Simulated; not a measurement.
# TiCl4: inputs that go wrong

Aim: try 6 inputs for TiCl4 as typed, read how each ends, and find what has to change.

Method: the settings change from run to run; program: unnamed code, Gaussian basis.

### 1 The molecule

The geometry comes from an earlier relaxation with PBE-D4/def2-SVP; it is a stationary point.

5 atoms, charge 0, spin multiplicity 1.

Atoms are counted from 1 here; the program's logs count them from 0.

Bond lengths: Ti1–Cl2 2.173 Å, Ti1–Cl3 2.173 Å, Ti1–Cl4 2.173 Å, Ti1–Cl5 2.173 Å. Angles: Cl2–Ti1–Cl3 109.5°, Cl2–Ti1–Cl4 109.5°, Cl2–Ti1–Cl5 109.5°, Cl3–Ti1–Cl4 109.5°, Cl3–Ti1–Cl5 109.5°, Cl4–Ti1–Cl5 109.5°.

### 2 Input 1

Input file in.yaml:

```yaml
crystal:
  periodic: [false, false, false]
  atoms:
    - {symbol: Ti, position_ang: [0.000004, -0.000005, 0.000001]}
    - {symbol: Cl, position_ang: [0.009840, -0.015095, 2.172689]}
    - {symbol: Cl, position_ang: [2.045195, 0.010001, -0.733474]}
    - {symbol: Cl, position_ang: [-1.031759, 1.776546, -0.707261]}
    - {symbol: Cl, position_ang: [-1.023270, -1.771458, -0.731954]}
basis:
  gaussian: {orbitals: def2-SVP, fitting: {mean_field: cc-pVTZ-jkfit}}
hamiltonian: {xc: {name: wB97}}
scf: {omitted_lower_state_checks: [starts]}
```

Started as:

```bash
$ dft run in.yaml --threads 2 --pin off --events-out ev --progress --plain --max-ram 4352MiB
```

Standard output:

```text
Functional definition: wB97
  name "wB97"
  cite "Chai & Head-Gordon, J. Chem. Phys. 128, 084106 (2008) doi:10.1063/1.2834918"
  cite "Becke, J. Chem. Phys. 107, 8554 (1997) doi:10.1063/1.475007"
  parameter omega = 0.4/bohr
  parameter cx1 = 1.13116
  parameter cx2 = -2.74915
  parameter cx3 = 12.0900
  parameter cx4 = -5.71642
  parameter css1 = -2.55352
  parameter css2 = 11.8926
  parameter css3 = -26.9452
  parameter css4 = 17.0927
  parameter cos1 = 3.99051
  parameter cos2 = -17.0066
  parameter cos3 = 1.07292
  parameter cos4 = 8.88211
  # The coefficients of nought are those of the uniform gas.
  exchange = spin_sum(e_x_unif_sr(omega)*poly(b97_u_x, 1, cx1, cx2, cx3, cx4)) + exact_x_lr(omega)
  correlation = spin_sum(e_c_pw_same_spin*poly(b97_u_same, 1, css1, css2, css3, css4))
      + integral(e_c_pw_opposite_spin*poly(b97_u_opposite, 1, cos1, cos2, cos3, cos4))
these checks for a lower state are left out or cut short: starts
Error: <dir> the basis set cc-pVTZ-JKFIT has no functions for Ti
```

Run time: 0.1 s. Hardware: 2 threads of Intel Xeon 6975P-C, shared host.

**Diagnosis.** Refused before any calculation. The fitting set named has no entry for an element of this molecule. Cure: leave the fitting key out, or name a set that covers all elements and suits the basis.

### 3 Input 2

Input file in.yaml:

```yaml
crystal:
  periodic: [false, false, false]
  atoms:
    - {symbol: Ti, position_ang: [0.000002, -0.000003, 0.000001]}
    - {symbol: Cl, position_ang: [0.006888, -0.009057, 1.303613]}
    - {symbol: Cl, position_ang: [1.227117, 0.007001, -0.440085]}
    - {symbol: Cl, position_ang: [-0.722231, 1.065928, -0.424357]}
    - {symbol: Cl, position_ang: [-0.613962, -1.240020, -0.439173]}
basis:
  gaussian: {orbitals: def2-TZVP}
hamiltonian: {xc: {name: PBE0}, dispersion: d3bj}
scf: {omitted_lower_state_checks: [starts]}
output: {forces: true}
```

The command is unchanged.

Standard output, cut to the lines that bear on the results:

```text
Functional definition: PBE0
  name "PBE0"
  cite "Adamo & Barone, J. Chem. Phys. 110, 6158 (1999) doi:10.1063/1.478522"
  cite "Perdew, Burke & Ernzerhof, Phys. Rev. Lett. 77, 3865 (1996) doi:10.1103/PhysRevLett.77.3865"
  parent pbe
[...]
1538 factors; their error is unknown
[...]
mean field -73109.05805158 eV, -2686.7083282962 hartree, gradient 5.7e-5 eV, S^2 0.000000; 0 other end points of the search recorded, 0 dependent functions left out
[...]
reference -73109.05808921 eV, -2686.7083296791 hartree; 45, 45 occupied and 148, 148 virtual orbitals, 1538 factors
Total energy: -73109.32663874 eV, -2686.7181986922 hartree
Atom 0 at     0.000002    -0.000003     0.000001 Å, force   -23.055502   -13.702042   -19.000947 eV/Å
Atom 1 at     0.006888    -0.009057     1.303613 Å, force     0.360857    -0.675249    93.242866 eV/Å
Atom 2 at     1.227117     0.007001    -0.440085 Å, force    87.145695     1.405223   -32.099999 eV/Å
Atom 3 at    -0.722231     1.065928    -0.424357 Å, force   -40.440613    59.867480   -24.933923 eV/Å
Atom 4 at    -0.613962    -1.240020    -0.439173 Å, force   -24.010437   -46.895411   -17.207996 eV/Å
Dipole moment:     0.043057     0.036045     0.036263 e Å
Checks for a lower state left out: starts
```

It took 8 s on 2 threads of Intel Xeon 6975P-C, shared host; peak memory 0.73 GiB.

Diagnosis: It ended without an error, which proves nothing about the input. The geometry is squeezed well below its size. The shortest distance is 1.30 Å (Ti1–Cl2), against 2.17 Å in the relaxed molecule. Its energy is no property of the relaxed molecule. Fix: use the relaxed coordinates.

### 4 Input 3

Input file in.yaml:

```yaml
crystal:
  periodic: [false, false, false]
  atoms:
    - {symbol: Ti, position_ang: [0.000002, -0.000003, 0.000001]}
    - {symbol: Cl, position_ang: [0.005904, -0.009057, 1.303613]}
    - {symbol: Cl, position_ang: [1.431637, 0.006001, -0.440085]}
    - {symbol: Cl, position_ang: [-0.722231, 1.065928, -0.424357]}
    - {symbol: Cl, position_ang: [-0.716289, -1.062875, -0.512368]}
basis:
  gaussian: {orbitals: STO-3G, point_charges: [{charge: 2.00, position_ang: [6.843, 0.784, -0.973]}]}
magnetization: {spin_polarized: true, initial_magnetization: 2}
hamiltonian: {xc: {name: r2SCAN0}}
accuracy: high
scf: {lower_state_search: full}
output: {forces: true}
```

Same command.

Standard output, cut to the lines that bear on the results:

```text
Functional definition: r2SCAN0
  name "r2SCAN0"
  cite "Bursch, Neugebauer, Ehlert & Grimme, J. Chem. Phys. 156, 134105 (2022) doi:10.1063/5.0086040"
  cite "Furness, Kaplan, Ning, Perdew & Sun, J. Phys. Chem. Lett. 11, 8208 (2020) doi:10.1021/acs.jpclett.0c02405"
  cite "Furness, Kaplan, Ning, Perdew & Sun, J. Phys. Chem. Lett. 11, 9248 (2020) doi:10.1021/acs.jpclett.0c03077"
  parent r2scan
[...]
1322 factors; integrals over basis functions are off by at most 4.6e-9 eV
[...]
mean field -72322.72104316 eV, -2657.8109762352 hartree, gradient 4.9e-8 eV, S^2 2.002712; 13 other end points of the search recorded, 0 dependent functions left out
[...]
reference -72322.72104361 eV, -2657.8109762518 hartree; 46, 44 occupied and 8, 10 virtual orbitals, 1322 factors
Total energy: -72322.72104361 eV, -2657.8109762518 hartree
Atom 0 at     0.000002    -0.000003     0.000001 Å, force    42.117637    -9.321553   -29.851271 eV/Å
Atom 1 at     0.005904    -0.009057     1.303613 Å, force     3.918013    -1.865751   127.532777 eV/Å
Atom 2 at     1.431637     0.006001    -0.440085 Å, force    60.269570     0.468622   -19.900720 eV/Å
Atom 3 at    -0.722231     1.065928    -0.424357 Å, force   -56.754325    89.938353   -38.321371 eV/Å
Atom 4 at    -0.716289    -1.062875    -0.512368 Å, force   -49.443266   -79.199815   -39.446494 eV/Å
Dipole moment:    -0.398964    -0.006492     0.383087 e Å
```

Wall time 83 s (2 threads of Intel Xeon 6975P-C, shared host); peak memory 0.62 GiB.

Diagnosis: It ended without an error, which proves nothing about the input. The geometry is squeezed well below its size. The shortest distance is 1.30 Å (Ti1–Cl2), against 2.17 Å in the relaxed molecule. It also asks for charge 0 and multiplicity 3, another species or state than the molecule above. Its energy is no property of the relaxed molecule. To mend it, use the relaxed coordinates, and remove the point charge, and set charge and spin to those of the species named.

### 5 Input 4

Input file in.yaml:

```yaml
crystal:
  periodic: [false, false, false]
  atoms:
    - {symbol: Ti, position_ang: [0.000004, -0.000005, 0.000001]}
    - {symbol: Cl, position_ang: [0.009840, -0.015095, 2.172689]}
    - {symbol: Cl, position_ang: [2.045195, 0.010001, -0.733474]}
    - {symbol: Cl, position_ang: [-1.031759, 1.776546, -0.707261]}
    - {symbol: Cl, position_ang: [-1.023270, -1.771458, -0.731954]}
basis:
  gaussian: {orbitals: def2-SVP}
magnetization: {spin_polarized: true, initial_magnetization: 3}
hamiltonian: {xc: {name: B2GP-PLYP}}
scf: {omitted_lower_state_checks: [starts]}
output: {forces: true}
```

Same command.

Standard output:

```text
Error: a molecule whose nuclei and cores have a total charge of 90 cannot have a net charge of 0 together with 3 unpaired electrons
```

Run time: 0.05 s. Hardware: 2 threads of Intel Xeon 6975P-C, shared host.

Diagnosis: The program refused the input. The number of unpaired electrons doesn't fit the electron count. To mend it, make charge and initial_magnetization agree: an even electron count takes an even number of unpaired electrons.

### 6 Input 5

Input file in.yaml:

```yaml
crystal:
  periodic: [false, false, false]
  atoms:
    - {symbol: Ti, position_ang: [0.000004, -0.000005, 0.000001]}
    - {symbol: Cl, position_ang: [0.009840, -0.015095, 2.172689]}
    - {symbol: Cl, position_ang: [2.045195, 0.010001, -0.733474]}
    - {symbol: Cl, position_ang: [-1.031759, 1.776546, -0.707261]}
    - {symbol: Cl, position_ang: [-1.023270, -1.771458, -0.731954]}
basis:
  gaussian: {orbitals: STO-3G, final_grid: {core_spheres: 20, valence_spheres: 16, degree: 47}, point_charges: [{charge: 0.50, position_ang: [6.695, -0.493, 0.861]}]}
hamiltonian: {xc: {name: HF}}
correlation: {method: mp2, frozen_orbitals: {Ti: 0}}
scf: {omitted_lower_state_checks: [starts]}
output: {forces: true}
```

The command is unchanged.

Standard output:

```text
Functional definition: HF
  name "HF"
  cite "Fock, Z. Phys. 61, 126 (1930) doi:10.1007/BF01340294"
  parent pbe
  exchange = exact_x
  correlation = 0
these checks for a lower state are left out or cut short: starts
Error: "frozen_orbitals" has no count for Cl
```

Run time: 0.05 s. Hardware: 2 threads of Intel Xeon 6975P-C, shared host.

What is wrong: The program refused the input. Frozen orbitals are typed for one element alone, and the program wants a count for each. Fix: leave frozen_orbitals out, or give every element a count that its core really has, and remove the point charge.

### 7 Input 6

Input file in.yaml:

```yaml
crystal:
  periodic: [true, true, true]
  atoms:
    - {symbol: Ti, position_ang: [-0.145998, 0.030046, 0.062380]}
    - {symbol: Cl, position_ang: [-0.035234, 0.070854, 2.325686]}
    - {symbol: Cl, position_ang: [2.053815, 0.038994, -0.758934]}
    - {symbol: Cl, position_ang: [-1.173122, 1.749074, -0.683190]}
    - {symbol: Cl, position_ang: [-0.999810, -1.943862, -0.628357]}
basis:
  gaussian: {orbitals: cc-pVTZ}
hamiltonian: {xc: {name: SVWN5}}
scf: {omitted_lower_state_checks: [starts]}
output: {forces: true}
```

The command is unchanged.

Standard output:

```text
Error: YAML parse error: error: line 2 column 3: crystal: missing field `lattice` (a structure is typed as `lattice` and `atoms`, a molecule's as `atoms` in Å alone, or read from a run's directory, `checkpoint`)
 --> <input>:2:3
  |
1 | crystal:
2 |   periodic: [true, true, true]
  |   ^ crystal: missing field `lattice` (a structure is typed as `lattice` and `atoms`, a molecule's as `atoms` in Å alone, or read from a run's directory, `checkpoint`)
3 |   atoms:
4 |     - {symbol: Ti, position_ang: [-0.145998, 0.030046, 0.062380]}
  |
```

Wall time 0.05 s (2 threads of Intel Xeon 6975P-C, shared host).

Diagnosis: The program refused the input. The molecule is marked periodic without a cell. Its coordinates are also moved off the relaxed structure. Fix: set periodic to false, or give a lattice.

### 8 Summary

```tsv
input	level	ended	cause	time
1	wB97/def2-SVP	refused	the fitting set named has no entry for an element of this molecule	0.1 s
2	PBE0/def2-TZVP	converged	the geometry is squeezed well below its size	8 s
3	r2SCAN0/STO-3G	converged	the geometry is squeezed well below its size	83 s
4	B2GP-PLYP/def2-SVP	refused	the number of unpaired electrons doesn't fit the electron count	0.05 s
5	MP2/STO-3G	refused	frozen orbitals are typed for one element alone, and the program wants a count for each	0.05 s
6	SVWN5/cc-pVTZ	refused	the molecule is marked periodic without a cell	0.05 s
```

In words: 4 refused, 2 converged. A refusal costs next to no computing time. The dangerous case is the input that converges on a wrong geometry, charge, spin, basis or grid: often only a look at the input shows it.
